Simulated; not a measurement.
Loss of HCl: C4H9ClO → C4H8O + HCl

Species: C4H9ClO (2-chloroethyl ethyl ether) `CCOCCCl`, singlet; C4H8O (ethyl vinyl ether) `C=COCC`, singlet; HCl (hydrogen chloride), singlet. 

Shapes, held fixed at every level: PBE0-D4/def2-TZVP. Flexible molecules stand in one conformer, not always the lowest. Programs: an electronic-structure code. The zero-point and thermal change to 298 K, harmonic and unscaled (PBE0-D4/def2-TZVP), is -16.3 kJ/mol.

**The experiment to reproduce.** Tabulated heats of formation (Active Thermochemical Tables, CRC Handbook of Chemistry and Physics): C4H9ClO -301.3 (CRC); C4H8O -140.8 (CRC); HCl -92.2 (ATcT) kJ/mol, which give ΔH(298 K) = +68.3 kJ/mol.

```
                level                    kind  ΔH (kJ/mol)  computed − measured
          HF/def2-SVP            Hartree–Fock        +30.6                -37.7
     SPW92/def2-TZVPP                     LDA        +60.3                 -8.1
  B3LYP-D4/def2-TZVPP           global hybrid        +31.2                -37.1
  BHLYP-D4/def2-TZVPP           global hybrid        +42.6                -25.7
r2SCAN0-D4/def2-TZVPP           global hybrid        +47.8                -20.6
   wB97M-V/def2-TZVPP  range-separated hybrid        +40.7                -27.6
     CCSD(T)/def2-SVP   coupled cluster or CI        +35.7                -32.6
 CCSD(T)/CBS estimate   coupled cluster or CI        +39.3                -29.0
```

Nearest: SPW92/def2-TZVPP (-8.1); farthest: HF/def2-SVP (-37.7). 1 of 8 levels lie within 10 kJ/mol. The tabulated value of C4H9ClO is in doubt (older tables, estimates, or at odds with other calculations) and kept here. The CCSD(T) estimate misses by more than it usually does, so one of the tabulated heats may be at fault. The CBS estimate extrapolates MP2 from def2-TZVPP and def2-QZVPP and adds CCSD(T) − MP2 in the triple-zeta set, cores frozen.

Timing: 21 of the runs behind this (inputs of 2 to 15 atoms) took 0.1 s to 2.7 min of wall time each (median 2.8 s), on 2 to 4 threads of AMD EPYC 7R13 or Arm Neoverse V1 (where recorded), plus one NVIDIA H100 GPU for 7 of the runs. Some hosts and some GPUs were shared, and the program was a development build.
